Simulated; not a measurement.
# SiSO (triplet): correlated methods under varied settings

What do other methods and options give for SiSO (triplet) at this geometry, and how long do they take?

Method: the settings change from run to run; program: unnamed code, Gaussian basis.

15 further runs of the same task are left out: 6 for a known fault of the program, 2 that didn't finish, 7 set aside as unsound or not needed.

### Step 1. The system

The geometry is a PBE0/def2-TZVP stationary point (not a proven minimum) of the parent state, kept for this charge and spin.

3 atoms, charge 0, spin multiplicity 3.

Atoms are counted from 1 here; the program's logs count them from 0.

Bond lengths: O1–Si2 1.507 Å, Si2–S3 1.915 Å. Angles: O1–Si2–S3 180.0°.

Geometry (Å):

```xyz
3
charge 0, multiplicity 3
O     0.0000    0.0000    1.6430
Si    0.0000    0.0000    0.1360
S     0.0000    0.0000   -1.7790
```

### Step 2. MP2 on UHF/cc-pVDZ

Contents of in.yaml:

```yaml
crystal:
  periodic: [false, false, false]
  atoms:
    - {symbol: O, position_ang: [0.000000, 0.000000, 1.643000]}
    - {symbol: Si, position_ang: [0.000000, 0.000000, 0.136000]}
    - {symbol: S, position_ang: [0.000000, 0.000000, -1.779000]}
basis:
  gaussian: {orbitals: cc-pVDZ}
magnetization: {spin_polarized: true, initial_magnetization: 2}
correlation: {method: mp2, electrons: outside_noble_gas}
accuracy: high
scf: {lower_state_search: off}
output: {forces: true}
```

Run with:

```console
$ dft run in.yaml --threads 1 --pin off --events-out ev --progress --plain --max-ram 2393MiB
```

Output:

```text
Functional definition: HF
  name "HF"
  cite "Fock, Z. Phys. 61, 126 (1930) doi:10.1007/BF01340294"
  parent pbe
  exchange = exact_x
  correlation = 0
these checks for a lower state are left out or cut short: starts, cluster_reference, orbital_swaps, neighbouring_geometries, increment
973 factors; integrals over basis functions are off by at most 3.6e-9 eV
mean field evaluation 1: about -20708.3081 eV, gradient 3.2e1 eV
mean field evaluation 2: about -20708.3278 eV, gradient 3.2e1 eV
mean field evaluation 4: about -20713.0551 eV, gradient 2.7e0 eV
mean field evaluation 8: about -20713.1956 eV, gradient 4.8e-1 eV
mean field evaluation 16: about -20713.2442 eV, gradient 2.5e-7 eV
mean field -20713.24418159 eV, -761.1976837323 hartree, gradient 2.2e-8 eV, S^2 2.092730; 0 other end points of the search recorded, 0 dependent functions left out
11 core orbitals not correlated: weight in the atoms' cores, before any rotation towards them, 1.000 or more for the frozen orbitals, at most 0.000 for the correlated occupied ones
reference -20713.24418159 eV, -761.1976837323 hartree; 9, 7 occupied and 30, 32 virtual orbitals, 973 factors
second order -10.33931987 eV of doubles, -0.00000000 eV of singles
the calculation of the forces begins
Total energy: -20723.58350146 eV, -761.5776467292 hartree
Atom 0 at     0.000000     0.000000     1.643000 Å, force     0.000000     0.000000     2.635984 eV/Å
Atom 1 at     0.000000     0.000000     0.136000 Å, force    -0.000000    -0.000000     5.298412 eV/Å
Atom 2 at     0.000000     0.000000    -1.779000 Å, force     0.000000     0.000000    -7.934396 eV/Å
Dipole moment:     0.000000     0.000000    -0.858005 e Å
Checks for a lower state left out: starts, cluster_reference, orbital_swaps, neighbouring_geometries, increment
```

Wall time 8 s (1 thread of AMD EPYC, shared host).

From the report: ⟨S²⟩ of the determinant 2.093 (pure triplet: 2.00).

### Step 3. MP2 on UHF/cc-pVDZ

in.yaml: that of step 2 with these lines changed.

```diff
@@ -9,5 +9,3 @@
 magnetization: {spin_polarized: true, initial_magnetization: 2}
-correlation: {method: mp2, electrons: outside_noble_gas}
-accuracy: high
-scf: {lower_state_search: off}
+correlation: {method: mp2, electrons: all}
 output: {forces: true}
```

Same command.

Output, shortened:

```text
Functional definition: HF
  name "HF"
  cite "Fock, Z. Phys. 61, 126 (1930) doi:10.1007/BF01340294"
  parent pbe
[...]
506 factors; integrals over basis functions are off by at most 7.5e-4 eV
[...]
mean field -20713.24403311 eV, -761.1976782759 hartree, gradient 1.9e-6 eV, S^2 2.092727; 17 other end points of the search recorded, 0 dependent functions left out
reference -20713.24403311 eV, -761.1976782759 hartree; 20, 18 occupied and 30, 32 virtual orbitals, 506 factors
second order -10.77073783 eV of doubles, -0.00000000 eV of singles
[...]
Total energy: -20724.01477095 eV, -761.5934955906 hartree
Atom 0 at     0.000000     0.000000     1.643000 Å, force    -0.000000     0.000000     2.611686 eV/Å
Atom 1 at     0.000000     0.000000     0.136000 Å, force     0.000000    -0.000000     5.250383 eV/Å
Atom 2 at     0.000000     0.000000    -1.779000 Å, force     0.000000     0.000000    -7.862069 eV/Å
Dipole moment:     0.000000     0.000000    -0.860108 e Å
```

Run time: 15 s. Hardware: 1 thread of AMD EPYC, shared host.

From the report: ⟨S²⟩ of the determinant 2.093 (pure triplet: 2.00).

### Step 4. HF/cc-pVDZ

in.yaml: that of step 3 with these lines changed.

```diff
@@ -8,4 +8,4 @@
   gaussian: {orbitals: cc-pVDZ}
-magnetization: {spin_polarized: true, initial_magnetization: 2}
-correlation: {method: mp2, electrons: all}
-output: {forces: true}
+magnetization: {spin_polarized: false, initial_magnetization: 2}
+hamiltonian: {xc: hf}
+output: {orbitals: {seedname: orbitals}}
```

The command is unchanged.

Output, shortened:

```text
Functional definition: HF
  name "HF"
  cite "Fock, Z. Phys. 61, 126 (1930) doi:10.1007/BF01340294"
  parent pbe
[...]
506 factors; integrals over basis functions are off by at most 7.5e-4 eV
[...]
mean field -20713.02597272 eV, -761.1896647042 hartree, gradient 2.7e-6 eV, S^2 2.000000; 4 other end points of the search recorded, 0 dependent functions left out
reference -20713.02597272 eV, -761.1896647042 hartree; 20, 18 occupied and 30, 32 virtual orbitals, 506 factors
Total energy: -20713.02597272 eV, -761.1896647042 hartree
```

Wall time 6 s (1 thread of AMD EPYC, shared host).

### Step 5. CISD/cc-pVDZ

in.yaml: that of step 4 with these lines changed.

```diff
@@ -9,3 +9,3 @@
 magnetization: {spin_polarized: false, initial_magnetization: 2}
-hamiltonian: {xc: hf}
-output: {orbitals: {seedname: orbitals}}
+correlation: {active_space: {ras: {orbitals: [7, 2, 30], electrons: 16, max_holes: 2, max_particles: 2}, fixed_orbitals: true}}
+accuracy: high
```

Launched as before.

Output, shortened:

```text
Functional definition: HF
  name "HF"
  cite "Fock, Z. Phys. 61, 126 (1930) doi:10.1007/BF01340294"
  parent pbe
[...]
973 factors; integrals over basis functions are off by at most 3.6e-9 eV
[...]
mean field -20713.02611864 eV, -761.1896700667 hartree, gradient 9.7e-8 eV, S^2 2.000000; 15 other end points of the search recorded, 0 dependent functions left out
reference -20713.02611864 eV, -761.1896700667 hartree; 20, 18 occupied and 30, 32 virtual orbitals, 973 factors
state -20722.87475222 eV, -761.5516006750 hartree
Total energy: -20722.87475222 eV, -761.5516006750 hartree
```

Wall time 47 s (1 thread of AMD EPYC, shared host).

From the report: 97,390 determinants.

### Step 6. MP2 on UHF/cc-pVDZ

Contents of in.yaml:

```yaml
crystal:
  periodic: [false, false, false]
  atoms:
    - {symbol: O, position_ang: [0.000000, 0.000000, 1.643000]}
    - {symbol: Si, position_ang: [0.000000, 0.000000, 0.136000]}
    - {symbol: S, position_ang: [0.000000, 0.000000, -1.779000]}
basis:
  gaussian: {orbitals: cc-pVDZ}
magnetization: {spin_polarized: true, initial_magnetization: 2}
correlation: {method: mp2, electrons: all}
scf: {lower_state_search: full}
```

Same command.

Output, shortened:

```text
Functional definition: HF
  name "HF"
  cite "Fock, Z. Phys. 61, 126 (1930) doi:10.1007/BF01340294"
  parent pbe
[...]
506 factors; integrals over basis functions are off by at most 7.5e-4 eV
[...]
mean field -20713.24403311 eV, -761.1976782759 hartree, gradient 1.9e-6 eV, S^2 2.092727; 26 other end points of the search recorded, 0 dependent functions left out
reference -20713.24403311 eV, -761.1976782759 hartree; 20, 18 occupied and 30, 32 virtual orbitals, 506 factors
second order -10.77073783 eV of doubles, -0.00000000 eV of singles
Total energy: -20724.01477095 eV, -761.5934955906 hartree
```

It took 19 s on 1 thread of AMD EPYC, shared host.

From the report: ⟨S²⟩ of the determinant 2.093 (pure triplet: 2.00).

### Step 7. CISD/cc-pVDZ

Contents of in.yaml:

```yaml
crystal:
  periodic: [false, false, false]
  atoms:
    - {symbol: O, position_ang: [0.000000, 0.000000, 1.643000]}
    - {symbol: Si, position_ang: [0.000000, 0.000000, 0.136000]}
    - {symbol: S, position_ang: [0.000000, 0.000000, -1.779000]}
basis:
  gaussian: {orbitals: cc-pVDZ}
magnetization: {spin_polarized: false, initial_magnetization: 2}
correlation: {active_space: {ras: {orbitals: [7, 2, 30], electrons: 16, max_holes: 2, max_particles: 2}, fixed_orbitals: true}}
scf: {lower_state_search: off}
```

Same command.

Output, shortened:

```text
Functional definition: HF
  name "HF"
  cite "Fock, Z. Phys. 61, 126 (1930) doi:10.1007/BF01340294"
  parent pbe
[...]
506 factors; integrals over basis functions are off by at most 7.5e-4 eV
[...]
mean field -20713.02597272 eV, -761.1896647042 hartree, gradient 3.4e-6 eV, S^2 2.000000; 0 other end points of the search recorded, 0 dependent functions left out
reference -20713.02597272 eV, -761.1896647042 hartree; 20, 18 occupied and 30, 32 virtual orbitals, 506 factors
state -20722.87459333 eV, -761.5515948359 hartree
Total energy: -20722.87459333 eV, -761.5515948359 hartree
Checks for a lower state left out: stability, starts, cluster_reference, orbital_swaps, neighbouring_geometries, increment
```

Run time: 30 s. Hardware: 1 thread of AMD EPYC, shared host.

From the report: 97,390 determinants.

### Step 8. CASSCF(4,3)/cc-pVDZ

in.yaml: that of step 7 with these lines changed.

```diff
@@ -9,3 +9,3 @@
 magnetization: {spin_polarized: false, initial_magnetization: 2}
-correlation: {active_space: {ras: {orbitals: [7, 2, 30], electrons: 16, max_holes: 2, max_particles: 2}, fixed_orbitals: true}}
-scf: {lower_state_search: off}
+correlation: {active_space: {window: {electrons: 4, orbitals: 3}}}
+scf: {lower_state_search: light}
```

Same command.

Output, shortened:

```text
Functional definition: HF
  name "HF"
  cite "Fock, Z. Phys. 61, 126 (1930) doi:10.1007/BF01340294"
  parent pbe
[...]
506 factors; integrals over basis functions are off by at most 7.5e-4 eV
[...]
mean field -20713.02597272 eV, -761.1896647042 hartree, gradient 3.4e-6 eV, S^2 2.000000; 15 other end points of the search recorded, 0 dependent functions left out
reference -20713.02597272 eV, -761.1896647042 hartree; 20, 18 occupied and 30, 32 virtual orbitals, 506 factors
state -20713.02597272 eV, -761.1896647042 hartree
Total energy: -20713.02597272 eV, -761.1896647042 hartree
```

It took 35 s on 1 thread of AMD EPYC, shared host.

From the report: 9 determinants; active occupations 2.00, 1.00, 1.00. With so small a space the active step adds no correlation: the energy is the mean field's.

### Step 9. BCCD(T) on UHF/cc-pVDZ

Contents of in.yaml:

```yaml
crystal:
  periodic: [false, false, false]
  atoms:
    - {symbol: O, position_ang: [0.000000, 0.000000, 1.643000]}
    - {symbol: Si, position_ang: [0.000000, 0.000000, 0.136000]}
    - {symbol: S, position_ang: [0.000000, 0.000000, -1.779000]}
basis:
  gaussian: {orbitals: cc-pVDZ}
magnetization: {spin_polarized: true, initial_magnetization: 2}
hamiltonian: {pseudopotentials: {relativity: none}}
correlation: {method: bccd_t, electrons: outside_noble_gas}
output: {forces: true}
```

Same command.

Output, shortened:

```text
Functional definition: HF
  name "HF"
  cite "Fock, Z. Phys. 61, 126 (1930) doi:10.1007/BF01340294"
  parent pbe
[...]
506 factors; integrals over basis functions are off by at most 7.5e-4 eV
[...]
mean field -20713.24403311 eV, -761.1976782759 hartree, gradient 1.9e-6 eV, S^2 2.092727; 24 other end points of the search recorded, 0 dependent functions left out
determinant -20713.24403311 eV, -761.1976782759 hartree, with singles and doubles -20724.09973380 eV, -761.5966179178 hartree
determinant -20713.17946211 eV, -761.1953053351 hartree, with singles and doubles -20723.50361394 eV, -761.5747109172 hartree
determinant -20712.99917647 eV, -761.1886799601 hartree, with singles and doubles -20724.09564172 eV, -761.5964675367 hartree
determinant -20712.25333831 eV, -761.1612709132 hartree, with singles and doubles -20722.90095073 eV, -761.5525634524 hartree
[...]
11 core orbitals not correlated: weight in the atoms' cores, before any rotation towards them, 1.000 or more for the frozen orbitals, at most 0.000 for the correlated occupied ones
reference -20713.24403311 eV, -761.1976782759 hartree; 9, 7 occupied and 30, 32 virtual orbitals, 506 factors
second order -10.33930618 eV of doubles, -0.00000000 eV of singles
cycle   1  -10.74711464 eV  change    1.5e-1 eV  update   5.2e-2
[...]
cycle  21  -10.82599381 eV  change    1.6e-8 eV  update   1.2e-7
perturbative correction -0.58290133 eV, -0.0214212287 hartree
[...]
Total energy: -20724.65292825 eV, -761.6169474388 hartree
Atom 0 at     0.000000     0.000000     1.643000 Å, force     0.000000     0.000000     4.520438 eV/Å
Atom 1 at     0.000000     0.000000     0.136000 Å, force    -0.000000    -0.000000     2.849656 eV/Å
Atom 2 at     0.000000     0.000000    -1.779000 Å, force     0.000000     0.000000    -7.370094 eV/Å
Dipole moment:     0.000000     0.000000    -0.586679 e Å
```

Run time: 76 s. Hardware: 1 thread of AMD EPYC, shared host.

From the report: ⟨S²⟩ of the determinant 2.093 (pure triplet: 2.00); correlation -11.4089 eV; largest double amplitude 0.08.

### Step 10. MP2 on ROHF/def2-SVP

Contents of in.yaml:

```yaml
crystal:
  periodic: [false, false, false]
  atoms:
    - {symbol: O, position_ang: [0.000000, 0.000000, 1.643000]}
    - {symbol: Si, position_ang: [0.000000, 0.000000, 0.136000]}
    - {symbol: S, position_ang: [0.000000, 0.000000, -1.779000]}
basis:
  gaussian: {orbitals: def2-SVP}
magnetization: {spin_polarized: false, initial_magnetization: 2}
correlation: {method: mp2, electrons: outside_noble_gas}
output: {forces: true}
```

Launched as before.

Output, shortened:

```text
Functional definition: HF
  name "HF"
  cite "Fock, Z. Phys. 61, 126 (1930) doi:10.1007/BF01340294"
  parent pbe
[...]
452 factors; integrals over basis functions are off by at most 7.7e-4 eV
[...]
mean field -20705.46457644 eV, -760.9117885161 hartree, gradient 1.0e-6 eV, S^2 2.000000; 15 other end points of the search recorded, 0 dependent functions left out
[...]
11 core orbitals not correlated: weight in the atoms' cores, before any rotation towards them, 1.000 or more for the frozen orbitals, at most 0.000 for the correlated occupied ones
reference -20705.46457644 eV, -760.9117885161 hartree; 9, 7 occupied and 30, 32 virtual orbitals, 452 factors
second order -10.54519165 eV of doubles, -0.10171619 eV of singles
[...]
Total energy: -20716.11148428 eV, -761.3030551627 hartree
Atom 0 at     0.000000     0.000000     1.643000 Å, force    -0.000000     0.000000     3.164743 eV/Å
Atom 1 at     0.000000     0.000000     0.136000 Å, force     0.000000    -0.000000     3.777313 eV/Å
Atom 2 at     0.000000     0.000000    -1.779000 Å, force     0.000000     0.000000    -6.942056 eV/Å
Dipole moment:     0.000000     0.000000    -0.677118 e Å
```

It took 21 s on 1 thread of AMD EPYC, shared host.

### Step 11. All runs side by side

| level | correlated | functions | energy (eV) | time |
| --- | --- | --- | --- | --- |
| MP2 on UHF/cc-pVDZ | outside noble gas | 50 | -20723.5835 | 8 s |
| MP2 on UHF/cc-pVDZ | all | 50 | -20724.0148 | 15 s |
| HF/cc-pVDZ |  | 50 | -20713.0260 | 6 s |
| CISD/cc-pVDZ | outside noble gas | 50 | -20722.8748 | 47 s |
| MP2 on UHF/cc-pVDZ | all | 50 | -20724.0148 | 19 s |
| CISD/cc-pVDZ | outside noble gas | 50 | -20722.8746 | 30 s |
| CASSCF(4,3)/cc-pVDZ |  | 50 | -20713.0260 | 35 s |
| BCCD(T) on UHF/cc-pVDZ | outside noble gas | 50 | -20724.6529 | 76 s |
| MP2 on ROHF/def2-SVP | outside noble gas | 50 | -20716.1115 | 21 s |

### Step 12. What came out

```
quantity                         value
    runs                             9
quickest               HF/cc-pVDZ, 6 s
 slowest  BCCD(T) on UHF/cc-pVDZ, 76 s
```

In words: Total energies in different bases, with other cores or another treatment of relativity can't be set against each other. BCCD(T) on UHF/cc-pVDZ took 13 times as long as HF/cc-pVDZ; the jobs differ in more than the method.
